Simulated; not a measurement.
# Gate insulators at fixed equivalent oxide thickness

A comparison from first-principles data. A gate insulator needs a high permittivity, so that it can be thick, and a wide gap, so that electrons tunnel poorly.

The yardstick is sapphire. Target: an equivalent oxide thickness (EOT) of 1.2 nm, defined with 3.9 for SiO2. Assumed for all rows: a barrier of 0.3 times the gap and a tunnelling mass of 0.4 mₑ.

Data:

Where the numbers come from: gap: HSE06, on its own or a semilocal cell; ε₀, ε∞: PBE, linear response, mean over directions (which differ by under 30 %). Cells of the HSE06 gaps: its own cell for CsI, CsBr, sapphire; the r²SCAN cell for CsCl, CaF2; the measured cell for N. ε₀ of N: at the measured cell. ε∞ of N: at the measured cell.

Model: thickness t = EOT × ε₀/3.9; decay constant k = 5.123 nm⁻¹ × √(m φ/eV); attenuation 2kt/ln 10 = 0.8686 k t decades.

| crystal | E_g (eV) | ε₀ (static) | ε∞ | measured gap (eV) | measured ε₀ | thickness (nm) | decay constant (1/nm) | attenuation (decades) |
|---|---|---|---|---|---|---|---|---|
| CsI (CsCl type) | 4.73 | 9.25 | 3.20 | 6.20 | – | 2.846 | 3.860 | 9.54 |
| CsCl (CsCl type) | 6.53 | 10.3 | 2.74 | – | 7.20 | 3.169 | 4.535 | 12.5 |
| CsBr (CsCl type) | 5.50 | 9.63 | 2.93 | 7.30 | 6.50 | 2.963 | 4.162 | 10.7 |
| N (α-N2) | 9.82 | 1.59 | 1.59 | – | – | 0.4892 | 5.561 | 2.36 |
| CaF2 (fluorite) | 9.45 | 8.73 | 2.26 | 11.80 | – | 2.686 | 5.455 | 12.7 |
| sapphire (α-Al2O3), reference | 8.16 | 11.0 | 3.27 | – | – | 3.385 | 5.069 | 14.9 |

Runs started from generated or typed cells of the structure named: CsCl (for some of its values); CaF2 (for some of its values). Spin–orbit coupling is left out unless named; in separate runs it moves the gap by CsI −0.23 eV (r²SCAN), CsCl −0.06 eV (r²SCAN), CsBr −0.17 eV (r²SCAN).

Worked example:

The steps for CsCl:

1. t = 1.2 × 10.3/3.9 = 3.169 nm
2. k = 5.123 × √(0.4 × 0.3 × 6.53) = 4.535 1/nm
3. attenuation: 0.8686 × 4.535 × 3.169 = 12.5 decades

Arithmetic for sapphire:

t = 1.2 × 11.0/3.9 = 3.385 nm; k = 5.123 × √(0.4 × 0.3 × 8.16) = 5.069 1/nm; attenuation: 0.8686 × 5.069 × 3.385 = 14.9 decades.

Result:

In order of attenuation, highest first: sapphire (14.9 ± 7.1) ≈ CaF2 (12.7 ± 6.0) ≈ CsCl (12.5 ± 5.9) ≈ CsBr (10.7 ± 5.1) ≈ CsI (9.54 ± 4.5), N (2.36 ± 1.1). The ± follows from allowances picked for this note (gap 23 %, the root-mean-square miss of the measured rows, ε₀ 46 %, the root-mean-square miss of the measured rows), carried to first order and added in quadrature; ≈ joins neighbours closer than their two ± added in quadrature. On this figure 0 of 5 candidates do clearly better than the reference.

ε∞ falls with gap in these rows (rank correlation −0.66 over 6 rows). The usual reason: the electronic response sums transitions across the gap, so it shrinks as the gap widens.

Gap, computed minus measured: CsI −1.47 eV, CsBr −1.80 eV, CaF2 −2.35 eV. ε₀, computed minus measured: CsCl +43 %, CsBr +48 %.

Caveats:

Real barriers are band offsets to the channel, which are not computed here, and gate films are mostly amorphous or polycrystalline. Soft polar modes that raise ε₀ also scatter channel carriers. HSE06 gaps come from coarse meshes and special points. Where several phases of a formula are at hand, those over 0.1 eV/atom above the lowest were not drawn (by r²SCAN where it compared them, else by the largest value; a layered or molecular lowest phase counts only with a dispersion term); other phases could lie lower still. Crystals of Pb, Bi, Tl or Hg, those whose gap spin–orbit coupling moves by over 0.3 eV, and those of Te, I or Sb with no such test at hand were not drawn. Rows are perfect crystals in the structures named, stable or not; films, defects and interfaces will differ. Rows were sampled with a lean to familiar crystals, related or not, whatever their agreement with measurement; tables with many equal figures were not kept. Limits of the draw: gap over 3.5 eV, ε₀ under 150; for ε, a gap over 0.5 eV at its level, values under 300, no layered crystals; no unfamiliar magnets, and cubic perovskites only if shown or known to be stable. As a rule kept out of such tables: 4f compounds, open-shell compounds run without a Hubbard term, cells found unstable in the tests at hand, cells close to a higher symmetry, and runs set to a pressure or over 12 % in volume from the crystal's fullest run. A dash marks a value that is not given here.

A measured value of the kinds listed is shown where the reference table holds a checked lead value of that kind for the structure, not marked there as doubtful, approximate or recalled, whatever its agreement with ours; values from the Materials Project, the COD, web pages and sources after 2024 are not used, and direct gaps only where our runs find the gap direct. Sources of the measured entries: CsI gap (temperature not stated), CsBr gap (temperature not stated), as given in arXiv:cond-mat/9809176. CsCl ε₀ (room temperature), as given in Hong et al. 2013, arXiv:1307.0132. CsBr ε₀ (temperature not stated), as given in Stupka 2014, arXiv:1601.08107. CaF2 gap (indirect; temperature not stated), as given in Cadelano et al. 2011, arXiv:1107.5962. Differences from them hold thermal and zero-point effects unless the basis says static lattice.
